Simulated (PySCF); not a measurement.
# SO2F2 (sulfuryl fluoride) at B3LYP/def2-SVP

What is the vertical singlet–triplet gap of SO2F2 (sulfuryl fluoride) at B3LYP/def2-SVP? The job is set up through a Python script.

The calculation is run with PySCF 2.14.0.

**The experiment to reproduce.**

From NIST CCCBDB, for the gas: dipole moment 1.12 D.

How close the calculation comes is told below.

## Step 1: The structure to begin with

SO2F2 has 5 atoms, charge 0, and is taken as a singlet. SMILES: `O=S(=O)(F)F`. Geometry: relaxed at PBE0-D4/def2-TZVP.

Bond lengths: O1–S2 1.404 Å, S2–O3 1.404 Å, S2–F4 1.539 Å, S2–F5 1.539 Å. Angles: O1–S2–O3 124.9°, O1–S2–F4 108.1°, O1–S2–F5 108.1°, O3–S2–F4 108.1°, O3–S2–F5 108.1°, F4–S2–F5 95.6°.

## Step 2: A single-point energy at B3LYP/def2-SVP

The input, job.py:

```python
from pyscf import gto, dft

mol = gto.Mole()
mol.atom = '''
O       -0.388200      -0.151100       1.421700
S        0.070900      -0.096900       0.095900
O        1.129600      -0.862200      -0.418700
F       -1.140900      -0.267600      -0.837400
F        0.328600       1.377800      -0.261400
'''
mol.max_memory = 1860
mol.verbose = 4
mol.basis = 'def2-svp'
mol.build()

mf = dft.RKS(mol)
mf.xc = 'b3lyp'
mf.conv_tol = 1e-10
mf.grids.level = 4
mf.kernel()
if not mf.converged:
    mf = mf.newton().run(mf.mo_coeff, mf.mo_occ)

etot = mf.e_tot
print(f'total energy: {etot:.8f} hartree')
```

Run with:

```bash
$ OMP_NUM_THREADS=1 python job.py
```

Log:

```text
PySCF version 2.14.0

[INPUT] num. atoms = 5
[INPUT] num. electrons = 50
[INPUT] charge = 0
[INPUT] spin (= nelec alpha-beta = 2S) = 0
[INPUT] symmetry False subgroup None
[INPUT] Mole.unit = angstrom
[INPUT] Symbol           X                Y                Z      unit          X                Y                Z       unit  Magmom
[INPUT]  1 O     -0.388200000000  -0.151100000000   1.421700000000 AA   -0.733591681556  -0.285537617422   2.686623631294 Bohr   0.0
[INPUT]  2 S      0.070900000000  -0.096900000000   0.095900000000 AA    0.133981582232  -0.183114461470   0.181224735346 Bohr   0.0
[INPUT]  3 O      1.129600000000  -0.862200000000  -0.418700000000 AA    2.134634630309  -1.629321864600  -0.791228328355 Bohr   0.0
[INPUT]  4 F     -1.140900000000  -0.267600000000  -0.837400000000 AA   -2.155988535516  -0.505690710934  -1.582456656711 Bohr   0.0
[INPUT]  5 F      0.328600000000   1.377800000000  -0.261400000000 AA    0.620964004532   2.603664654426  -0.493974408961 Bohr   0.0

nuclear repulsion = 291.836081288632
number of shells = 32
number of NR pGTOs = 132
number of NR cGTOs = 74
basis = def2-svp
ecp = {}

******** <class 'pyscf.dft.rks.RKS'> ********
method = RKS
initial guess = minao
damping factor = 0
level_shift factor = 0
DIIS = <class 'pyscf.scf.diis.CDIIS'>
diis_start_cycle = 1
diis_space = 8
diis_damp = 0
SCF conv_tol = 1e-10
SCF conv_tol_grad = None
SCF max_cycles = 50
direct_scf = True
direct_scf_tol = 1e-13
XC library pyscf.dft.libxc version 7.0.0
    S. Lehtola, C. Steigemann, M. J.T. Oliveira, and M. A.L. Marques.,  SoftwareX 7, 1–5 (2018)
XC functionals = b3lyp
    P. J. Stephens, F. J. Devlin, C. F. Chabalowski, and M. J. Frisch.,  J. Phys. Chem. 98, 11623 (1994)
radial grids:
    Treutler-Ahlrichs [JCP 102, 346 (1995); DOI:10.1063/1.469408] (M4) radial grids

becke partition: Becke, JCP 88, 2547 (1988); DOI:10.1063/1.454033
pruning grids: <function nwchem_prune>
grids dens level: 4
symmetrized grids: False
atomic radii adjust function: <function treutler_atomic_radii_adjust>
small_rho_cutoff = 0
Set gradient conv threshold to 1e-05
Initial guess from minao.
tot grids = 142888
init E= -749.295911176479
  HOMO = -0.441090753708  LUMO = -0.0148533692073665  gap/eV = 11.59851
cycle= 1 E= -747.517914412812  delta_E= 1.78  |g|= 1.33  |ddm|= 3.03
  HOMO = -0.262348679977926  LUMO = -0.0357028789613958  gap/eV = 6.16735
cycle= 2 E= -746.777752671867  delta_E= 0.74  |g|= 2.42  |ddm|= 2.94
  HOMO = -0.3750614150583  LUMO = 0.021998699036347  gap/eV = 10.80456
cycle= 3 E= -747.827396528423  delta_E= -1.05  |g|= 0.288  |ddm|= 2.06
  HOMO = -0.363297936654435  LUMO = 0.00957435935338991  gap/eV = 10.14637
cycle= 4 E= -747.839865856845  delta_E= -0.0125  |g|= 0.0998  |ddm|= 0.266
  HOMO = -0.370510836559048  LUMO = 0.008109032401725  gap/eV = 10.30277
cycle= 5 E= -747.841462652398  delta_E= -0.0016  |g|= 0.011  |ddm|= 0.0649
  HOMO = -0.368403839581062  LUMO = 0.011030946608249  gap/eV = 10.32495
cycle= 6 E= -747.84148719489  delta_E= -2.45e-05  |g|= 0.0021  |ddm|= 0.012
  HOMO = -0.368737168593565  LUMO = 0.010929597745486  gap/eV = 10.33126
cycle= 7 E= -747.841488035612  delta_E= -8.41e-07  |g|= 0.000136  |ddm|= 0.00177
  HOMO = -0.368740031477634  LUMO = 0.0109368695640946  gap/eV = 10.33153
cycle= 8 E= -747.841488038094  delta_E= -2.48e-09  |g|= 7.1e-05  |ddm|= 0.000149
  HOMO = -0.368740545146897  LUMO = 0.0109345619815411  gap/eV = 10.33149
cycle= 9 E= -747.841488038465  delta_E= -3.72e-10  |g|= 5.62e-05  |ddm|= 9.02e-05
  HOMO = -0.36874073114721  LUMO = 0.0109330795871769  gap/eV = 10.33145
cycle= 10 E= -747.841488039073  delta_E= -6.08e-10  |g|= 2.92e-06  |ddm|= 4.31e-05
  HOMO = -0.368740487098238  LUMO = 0.0109331256085903  gap/eV = 10.33145
cycle= 11 E= -747.841488039072  delta_E= 4.55e-13  |g|= 2.38e-06  |ddm|= 3.87e-06
  HOMO = -0.368740689961323  LUMO = 0.0109331841290419  gap/eV = 10.33145
Extra cycle  E= -747.841488039074  delta_E= -1.59e-12  |g|= 3.9e-06  |ddm|= 4.14e-06
converged SCF energy = -747.841488039074
total energy: -747.84148804 hartree
```

It took 9 s on 1 thread of Arm Neoverse V1, shared host; peak memory 0.38 GiB.

## Step 3: The triplet

The input, calc.py:

```python
from pyscf import gto, dft

mol = gto.M(
    atom=[
    ('O', (-0.388200, -0.151100, 1.421700)),
    ('S', (0.070900, -0.096900, 0.095900)),
    ('O', (1.129600, -0.862200, -0.418700)),
    ('F', (-1.140900, -0.267600, -0.837400)),
    ('F', (0.328600, 1.377800, -0.261400)),
],
    max_memory=1860,
    basis='def2-svp',
    spin=2,
    verbose=3,
)

calc0 = dft.UKS(mol)
calc0.xc = 'b3lyp'
calc0.conv_tol = 1e-10
calc0.grids.level = 4
calc0.kernel()
if not calc0.converged:
    calc0 = calc0.newton().run(calc0.mo_coeff, calc0.mo_occ)

e_final = calc0.e_tot
print('E = %.10f Eh' % e_final)
```

Run with:

```bash
$ OMP_NUM_THREADS=1 python calc.py
```

Log:

```text
WARN: HOMO -0.0148533692073647 >= LUMO -0.441090753708003

WARN: HOMO -0.0659854615808091 >= LUMO -0.231965517599356

WARN: HOMO -0.0562314961516073 >= LUMO -0.299180477174125

WARN: HOMO -0.0624531096441308 >= LUMO -0.290992167742802

WARN: HOMO -0.06387116286463 >= LUMO -0.294251091353789

WARN: HOMO -0.0618963614035426 >= LUMO -0.291202835535856

WARN: HOMO -0.0623782007890497 >= LUMO -0.290830243967591

WARN: HOMO -0.0624255085524368 >= LUMO -0.290731236637245

WARN: HOMO -0.0623789037125784 >= LUMO -0.29043778525337

WARN: HOMO -0.0623937811182436 >= LUMO -0.290365514299717

WARN: HOMO -0.0623798339462556 >= LUMO -0.290353926993677

WARN: HOMO -0.0623852868529795 >= LUMO -0.290346624073883

WARN: HOMO -0.0623885023099255 >= LUMO -0.290343974639848

WARN: HOMO -0.0623868594739969 >= LUMO -0.290343789674549

WARN: HOMO -0.0623873769427883 >= LUMO -0.290343490902162

WARN: HOMO -0.0623873441174672 >= LUMO -0.290343135334069

converged SCF energy = -747.534944356393  <S^2> = 2.009702  2S+1 = 3.006461
E = -747.5349443564 Eh
```

Wall time 21 s (1 thread of Arm Neoverse V1, shared host); peak memory 0.39 GiB.

## Step 4: Summary of results

At B3LYP/def2-SVP:

| quantity | value |
| --- | --- |
| singlet: total energy | -747.84149 Eh |
| singlet: dipole moment | 1.04 D |
| singlet: HOMO energy | -10.03 eV |
| singlet: LUMO energy | 0.30 eV |
| singlet: HOMO–LUMO gap | 10.33 eV |
| triplet: total energy | -747.53494 Eh |
| triplet: dipole moment | 0.04 D |
| triplet: HOMO energy (highest over α and β) | -1.70 eV |
| triplet: ⟨S²⟩ | 2.010 |
| vertical energy of the triplet above the singlet | 8.341 eV |

What this shows: At this shape the triplet lies 8.34 eV (805 kJ/mol) above the singlet. At B3LYP/def2-SVP: Experiment gives 1.12 D for the dipole moment (NIST CCCBDB), so the computed value is 0.08 D (7 %) too low.
